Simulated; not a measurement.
**BSiN (singlet): correlated methods under varied settings**

Aim: run BSiN (singlet) at one geometry under a spread of methods and options, and see what each costs and gives.

The runs use an electronic-structure code, Gaussian basis; the settings change from run to run.

22 further runs of the same task are left out: 2 for a known fault of the program, 10 that didn't finish, 10 set aside as unsound or not needed.

### Step 1. The geometry

The geometry is a PBE0/def2-TZVP stationary point (not a proven minimum).

3 atoms, charge 0, spin multiplicity 1.

Atoms are counted from 1 here; the program's logs count them from 0.

Bond lengths: B1–N2 1.366 Å, N2–Si3 1.578 Å. Angles: B1–N2–Si3 180.0°.

### Step 2. HF/6-31G*

Contents of in.yaml:

```yaml
crystal:
  periodic: [false, false, false]
  atoms:
    - {symbol: B, position_ang: [0.000000, 0.000000, 1.436730]}
    - {symbol: N, position_ang: [0.000000, 0.000000, 0.070506]}
    - {symbol: Si, position_ang: [0.000000, 0.000000, -1.507236]}
basis:
  gaussian: {orbitals: "6-31G*"}
magnetization: {spin_polarized: true, initial_magnetization: 0}
hamiltonian: {xc: hf}
output: {forces: true, orbitals: {seedname: orbitals}}
```

The run is started by

```
dft run in.yaml --threads 1 --pin off --events-out ev --progress --plain --max-ram 2393MiB
```

Output:

```text
Functional definition: HF
  name "HF"
  cite "Fock, Z. Phys. 61, 126 (1930) doi:10.1007/BF01340294"
  parent pbe
  exchange = exact_x
  correlation = 0
444 factors; integrals over basis functions are off by at most 1.2e-3 eV
mean field evaluation 1: about -10009.6237 eV, gradient 2.8e1 eV
mean field evaluation 2: about -10009.6522 eV, gradient 2.8e1 eV
mean field evaluation 4: about -10013.3232 eV, gradient 2.1e0 eV
mean field evaluation 8: about -10013.3667 eV, gradient 7.9e-2 eV
mean field evaluation 16: about -10013.3615 eV, gradient 4.7e-1 eV
mean field evaluation 32: about -10009.6237 eV, gradient 2.8e1 eV
mean field evaluation 64: about -10013.3514 eV, gradient 3.7e-1 eV
mean field evaluation 96: about -10011.9162 eV, gradient 6.2e-1 eV
mean field -10013.36971314 eV, -367.9845496519 hartree, gradient 1.1e-5 eV, S^2 0.071310; 3 other end points of the search recorded, 0 dependent functions left out
the calculation of the forces begins
reference -10013.36971314 eV, -367.9845496519 hartree; 13, 13 occupied and 36, 36 virtual orbitals, 444 factors
Total energy: -10013.36971314 eV, -367.9845496519 hartree
Atom 0 at     0.000000     0.000000     1.436730 Å, force    -0.000000     0.000000     0.290274 eV/Å
Atom 1 at     0.000000     0.000000     0.070506 Å, force     0.000000     0.000000    -1.446818 eV/Å
Atom 2 at     0.000000     0.000000    -1.507236 Å, force    -0.000000     0.000000     1.156545 eV/Å
Dipole moment:     0.000000    -0.000000    -1.084881 e Å
```

Wall time 13 s (1 thread of Intel Xeon at 2.50GHz, shared host).

From the report: ⟨S²⟩ of the determinant 0.071 (pure singlet: 0.00).

### Step 3. CCSDT(Q) on UHF/STO-3G

Edit in.yaml of step 2 so:

```diff
@@ -7,5 +7,5 @@
 basis:
-  gaussian: {orbitals: "6-31G*"}
+  gaussian: {orbitals: STO-3G}
 magnetization: {spin_polarized: true, initial_magnetization: 0}
-hamiltonian: {xc: hf}
-output: {forces: true, orbitals: {seedname: orbitals}}
+correlation: {method: ccsdt_q, electrons: all}
+scf: {omitted_lower_state_checks: [cluster_reference]}
```

The command is unchanged.

Output (excerpt; [...] marks lines left out):

```text
Functional definition: HF
  name "HF"
  cite "Fock, Z. Phys. 61, 126 (1930) doi:10.1007/BF01340294"
  parent pbe
[...]
322 factors; integrals over basis functions are off by at most 4.2e-8 eV
[...]
mean field -9893.96625779 eV, -363.5965536028 hartree, gradient 2.1e-6 eV, S^2 0.160639; 13 other end points of the search recorded, 0 dependent functions left out
reference -9893.96625779 eV, -363.5965536028 hartree; 13, 13 occupied and 6, 6 virtual orbitals, 322 factors
second order -4.03114704 eV of doubles, -0.00000000 eV of singles
cycle   1  -3.86112007 eV  change    1.7e-1 eV  update   1.7e-1
[...]
cycle  23  -4.86179202 eV  change   -5.5e-7 eV  update   1.1e-6
perturbative correction -0.01379816 eV, -0.0005070732 hartree
Total energy: -9898.84184798 eV, -363.7757282372 hartree
Checks for a lower state left out: cluster_reference
```

Wall time 75 s (1 thread of Intel Xeon at 2.50GHz, shared host); peak memory 0.48 GiB.

From the report: ⟨S²⟩ of the determinant 0.161 (pure singlet: 0.00); correlation -4.8756 eV; T1 0.038; largest double amplitude 0.10.

### Step 4. CCSD(T) on RHF/cc-pVDZ

Contents of in.yaml:

```yaml
crystal:
  periodic: [false, false, false]
  atoms:
    - {symbol: B, position_ang: [0.000000, 0.000000, 1.436730]}
    - {symbol: N, position_ang: [0.000000, 0.000000, 0.070506]}
    - {symbol: Si, position_ang: [0.000000, 0.000000, -1.507236]}
basis:
  gaussian: {orbitals: cc-pVDZ}
magnetization: {spin_polarized: false}
correlation: {method: ccsd_t, electrons: valence}
```

The command is unchanged.

Output (excerpt; [...] marks lines left out):

```text
Functional definition: HF
  name "HF"
  cite "Fock, Z. Phys. 61, 126 (1930) doi:10.1007/BF01340294"
  parent pbe
[...]
454 factors; integrals over basis functions are off by at most 1.1e-3 eV
[...]
mean field -10013.97213424 eV, -368.0066882190 hartree, gradient 2.0e-6 eV, S^2 0.000000; 0 other end points of the search recorded, 0 dependent functions left out; unrestricted orbitals would lower it
[...]
7 core orbitals not correlated: weight in the atoms' cores, before any rotation towards them, 1.000 or more for the frozen orbitals, at most 0.000 for the correlated occupied ones
reference -10013.97213424 eV, -368.0066882190 hartree; 6, 6 occupied and 33, 33 virtual orbitals, 454 factors
second order -7.88650284 eV of doubles, -0.00000000 eV of singles
cycle   1  -8.09103202 eV  change   -2.0e-1 eV  update   1.1e-1
[...]
cycle  11  -8.59197647 eV  change   -1.3e-6 eV  update   6.0e-6
perturbative correction -0.40587763 eV, -0.0149157279 hartree
Total energy: -10022.96998834 eV, -368.3373532583 hartree
```

It took 7.6 s on 1 thread of Intel Xeon at 2.50GHz, shared host.

From the report: correlation -8.9979 eV; T1 0.021; largest double amplitude 0.08.

### Step 5. MP2 on RHF/cc-pVDZ

Edit in.yaml of step 4 so:

```diff
@@ -9,2 +9,4 @@
 magnetization: {spin_polarized: false}
-correlation: {method: ccsd_t, electrons: valence}
+correlation: {method: mp2, electrons: all}
+accuracy: high
+scf: {lower_state_search: light}
```

The command is unchanged.

Output:

```text
Functional definition: HF
  name "HF"
  cite "Fock, Z. Phys. 61, 126 (1930) doi:10.1007/BF01340294"
  parent pbe
  exchange = exact_x
  correlation = 0
927 factors; integrals over basis functions are off by at most 3.0e-9 eV
mean field evaluation 1: about -10010.1689 eV, gradient 3.9e1 eV
mean field evaluation 2: about -10010.1767 eV, gradient 3.9e1 eV
mean field evaluation 4: about -10013.9363 eV, gradient 2.7e0 eV
mean field evaluation 8: about -10013.9722 eV, gradient 6.7e-2 eV
mean field -10013.97221465 eV, -368.0066911743 hartree, gradient 2.7e-8 eV, S^2 0.000000; 0 other end points of the search recorded, 0 dependent functions left out; unrestricted orbitals would lower it
mean field evaluation 16: about -10013.8367 eV, gradient 1.1e0 eV
reference -10013.97221465 eV, -368.0066911743 hartree; 13, 13 occupied and 33, 33 virtual orbitals, 927 factors
second order -8.17981097 eV of doubles, -0.00000000 eV of singles
Total energy: -10022.15202562 eV, -368.3072936829 hartree
```

It took 7 s on 1 thread of Intel Xeon at 2.50GHz, shared host.

### Step 6. CCSD(T) on RHF/def2-SVPD

Edit in.yaml of step 5 so:

```diff
@@ -7,6 +7,6 @@
 basis:
-  gaussian: {orbitals: cc-pVDZ}
+  gaussian: {orbitals: def2-SVPD}
 magnetization: {spin_polarized: false}
-correlation: {method: mp2, electrons: all}
+correlation: {method: ccsd_t, electrons: valence}
 accuracy: high
-scf: {lower_state_search: light}
+output: {forces: true}
```

The command is unchanged.

Output (excerpt; [...] marks lines left out):

```text
Functional definition: HF
  name "HF"
  cite "Fock, Z. Phys. 61, 126 (1930) doi:10.1007/BF01340294"
  parent pbe
[...]
1174 factors; integrals over basis functions are off by at most 3.3e-9 eV
[...]
mean field -10009.79058321 eV, -367.8530190532 hartree, gradient 2.9e-8 eV, S^2 0.000000; 3 other end points of the search recorded, 0 dependent functions left out; unrestricted orbitals would lower it
determinant -10009.79058321 eV, -367.8530190532 hartree, with singles and doubles -10018.67207511 eV, -368.1794078606 hartree
determinant -9990.08070675 eV, -367.1286944531 hartree, with singles and doubles -10005.24517085 eV, -367.6859782301 hartree
determinant -10009.79058321 eV, -367.8530190532 hartree, with singles and doubles -10018.66218406 eV, -368.1790443712 hartree
7 core orbitals not correlated: weight in the atoms' cores, before any rotation towards them, 1.000 or more for the frozen orbitals, at most 0.000 for the correlated occupied ones
reference -10009.79058321 eV, -367.8530190532 hartree; 6, 6 occupied and 51, 51 virtual orbitals, 1174 factors
second order -8.19409956 eV of doubles, -0.00000000 eV of singles
cycle   1  -8.87232689 eV  change   -7.3e-4 eV  update   8.0e-4
[...]
cycle  19  -8.87255987 eV  change   2.3e-10 eV  update  8.0e-10
perturbative correction -0.45293723 eV, -0.0166451363 hartree
[...]
Total energy: -10019.11608031 eV, -368.1957247507 hartree
Atom 0 at     0.000000     0.000000     1.436730 Å, force    -0.000000     0.000000     0.918667 eV/Å
Atom 1 at     0.000000     0.000000     0.070506 Å, force    -0.000000    -0.000000     0.572837 eV/Å
Atom 2 at     0.000000     0.000000    -1.507236 Å, force     0.000000     0.000000    -1.491503 eV/Å
Dipole moment:     0.000000     0.000000    -1.124491 e Å
```

Wall time 47 s (1 thread of Intel Xeon at 2.50GHz, shared host); peak memory 0.3 GiB.

From the report: correlation -9.3255 eV; T1 0.020; largest double amplitude 0.09.

### Step 7. The runs in one table

Where basis and cores are those of an earlier RCCSDT(Q)/cc-pVDZ run (-10023.0353 eV), and the state is the same kind, the miss against it is given.

| level | correlated | functions | energy (eV) | from RCCSDT(Q) (meV) | time |
| --- | --- | --- | --- | --- | --- |
| HF/6-31G* |  | 49 | -10013.3697 |  | 13 s |
| CCSDT(Q) on UHF/STO-3G | all | 19 | -9898.8418 |  | 75 s |
| CCSD(T) on RHF/cc-pVDZ | valence | 46 | -10022.9700 | 65.4 | 7.6 s |
| MP2 on RHF/cc-pVDZ | all | 46 | -10022.1520 |  | 7 s |
| CCSD(T) on RHF/def2-SVPD | valence | 64 | -10019.1161 |  | 47 s |

### Step 8. What came out

| quantity | value |
| --- | --- |
| runs | 5 |
| quickest | MP2 on RHF/cc-pVDZ, 7 s |
| slowest | CCSDT(Q) on UHF/STO-3G, 75 s |

In words: Total energies in different bases, with other cores or another treatment of relativity can't be set against each other. CCSDT(Q) on UHF/STO-3G took 11 times as long as MP2 on RHF/cc-pVDZ; the jobs differ in more than the method.
